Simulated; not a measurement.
Al (fcc (Cu type), space group No. 225) is relaxed with the unnamed program at the LDA level (PAW). What lattice parameters of the conventional cell result?

a = 3.984 Å.

Measured, for comparison: a (Å) 4.018 [static lattice; 0 K; as given in Daniel Mejia-Rodriguez, S. B. Trickey, Physical review. B. (2018), arXiv:1807.09216] against 3.984. The calculation is for a static lattice.

Space group Fm-3m (fcc (Cu type)). Symmetry was held in the LDA relaxation.

Potentials: the later of the program's two PAW sets.
